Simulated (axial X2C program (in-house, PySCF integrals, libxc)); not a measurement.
**All-electron X2C curves of SSi**

Aim: find the lowest determinant of SSi, scan the bond at several levels and fit the constants, once spin-free and once with spin–orbit coupling.

Computed with an in-house X2C program for linear molecules on PySCF integrals. Level: all-electron X2C, S dyall-av3z, Si dyall-v3z.

All values are calculated.

## Step 1: The job

task.json

```json
{"zs": [16, 14], "q": 0, "bas": ["dyall-av3z", "dyall-v3z"], "levels": ["PBE0", "HF", "PBE50"], "cc": true, "r0": 2.01, "thr": -2.0, "nmax": 90, "npts": 10, "nst": 2, "ntry": 6}
```

Keys: zs atomic numbers; q charge; bas basis sets; levels methods (HF also brings MP2); cc coupled cluster on or off; r0 starting distance in Å; thr threshold in hartree for freezing inner shells (an s shell follows its p shell); nmax most natural virtual spinors; npts points asked for on the curve; nst determinants followed; ntry starts of the search.

Run with:

```console
> python so2c.py task.json out
```

Spin-free means the one-electron spin-free X2C Hamiltonian; two-component (2c) means X2C with spin–orbit coupling and atomic mean-field two-electron Coulomb and Gaunt terms. Basis: S dyall-av3z contracted to [9s8p3d2f], Si dyall-v3z contracted to [8s7p2d1f]; Gaussian nuclei, density fitting. Masses: S 31.972 u, Si 27.977 u.

Notation: σ, π±, δ± give the projection m of an orbital's angular momentum (0, ±1, ±2), α and β its spin, Λ and M_S the sums; ω is the projection of a spinor's total angular momentum and Ω the sum. Logs are in hartree.

The runs that follow: PBE0, spin-free; HF, spin-free; PBE50, spin-free; MP2 and beyond, spin-free; PBE0, 2c; HF, 2c; PBE50, 2c; Correlated methods, 2c.

Q: Predict the outcome of this session. Wanted: for each run, Hamiltonian; Re; ωe; De; μ.

The runs gave:

Lowest determinant that the search found at its distance, spin-free: M_S = 0, Λ = 0 (closed shell).

Lowest determinant that the search found at its distance, 2c: Ω = 0 (closed shell).

```json
{"Hamiltonian": "spin-free", "level": "PBE0", "Re (Å)": "1.937", "ωe (cm⁻¹)": "759", "De (eV)": "6.09", "μ (D)": "1.77"}
{"Hamiltonian": "spin-free", "level": "HF", "Re (Å)": "1.917", "ωe (cm⁻¹)": "811", "De (eV)": "3.80", "μ (D)": "2.22"}
{"Hamiltonian": "spin-free", "level": "MP2", "Re (Å)": "1.949", "ωe (cm⁻¹)": "743", "De (eV)": "6.22", "μ (D)": "n/a"}
{"Hamiltonian": "spin-free", "level": "CCSD", "Re (Å)": "1.940", "ωe (cm⁻¹)": "763", "De (eV)": "5.72", "μ (D)": "n/a"}
{"Hamiltonian": "spin-free", "level": "CCSD(T)", "Re (Å)": "1.952", "ωe (cm⁻¹)": "735", "De (eV)": "6.00", "μ (D)": "n/a"}
{"Hamiltonian": "spin-free", "level": "PBE50", "Re (Å)": "1.919", "ωe (cm⁻¹)": "795", "De (eV)": "5.84", "μ (D)": "1.89"}
{"Hamiltonian": "2c", "level": "PBE0", "Re (Å)": "1.938", "ωe (cm⁻¹)": "759", "De (eV)": "6.09", "μ (D)": "1.77"}
{"Hamiltonian": "2c", "level": "HF", "Re (Å)": "1.917", "ωe (cm⁻¹)": "811", "De (eV)": "3.79", "μ (D)": "2.22"}
{"Hamiltonian": "2c", "level": "MP2", "Re (Å)": "1.949", "ωe (cm⁻¹)": "743", "De (eV)": "6.21", "μ (D)": "n/a"}
{"Hamiltonian": "2c", "level": "CCSD", "Re (Å)": "1.940", "ωe (cm⁻¹)": "763", "De (eV)": "5.71", "μ (D)": "n/a"}
{"Hamiltonian": "2c", "level": "CCSD(T)", "Re (Å)": "1.953", "ωe (cm⁻¹)": "735", "De (eV)": "5.98", "μ (D)": "n/a"}
{"Hamiltonian": "2c", "level": "PBE50", "Re (Å)": "1.920", "ωe (cm⁻¹)": "794", "De (eV)": "5.84", "μ (D)": "1.89"}
```

Dipoles are positive if Si is the positive end.

Measured (Huber and Herzberg, Constants of Diatomic Molecules, 1979): Re = 1.929321 Å, ωe = 749.64 cm⁻¹.

Differences from the measured constants (2c results):

```
  level  Re (mÅ)  ωe (%)
   PBE0       +8    +1.3
     HF      -12    +8.2
    MP2      +20    -0.9
   CCSD      +11    +1.8
CCSD(T)      +23    -2.0
  PBE50      -10    +6.0
```

In words: Against the measured constants, the bond length is nearest at PBE0 (+8 mÅ) and farthest at CCSD(T) (+23 mÅ); the wavenumber is nearest at MP2 (-0.9 %) and farthest at HF (+8.2 %). Hartree–Fock makes the bond too short and too stiff against this reference, as it mostly does. At CCSD(T), going from spin-free to two-component changes Re by 0 mÅ, ωe by 0.0 %; the spin-free picture holds up (part of it comes from the scalar share of the two-electron terms). De moves by -0.02 eV; both De rest on single-determinant atoms, which can miss part of an open shell's spin–orbit lowering.

De refers to S + Si, each in the lowest determinant found, which need not be this curve's own limit. The state is a single determinant with fixed occupations, the lowest that a limited PBE0 search found. Closed shells are restricted here (equal orbitals for both partners), which fails at long range if the bond breaks into open shells. De is counted from the lowest determinant-based energies of the atoms at the same level, without counterpoise correction. CCSD and (T) use frozen natural virtuals with an MP2 correction for the truncation.

**Sources of the measured values.**

From Huber and Herzberg, Constants of Diatomic Molecules, 1979, for the gas: bond length Re 1.92932 Å; harmonic wavenumber ωe 749.64 cm⁻¹.

Run times: 11 timed runs behind this (inputs of 2 atoms) needed 0.54 to 21 s of wall time each (median 1.9 s), on one thread of Intel Xeon Platinum 8581C (Emerald Rapids). The hosts were shared with other jobs, which can slow a run.
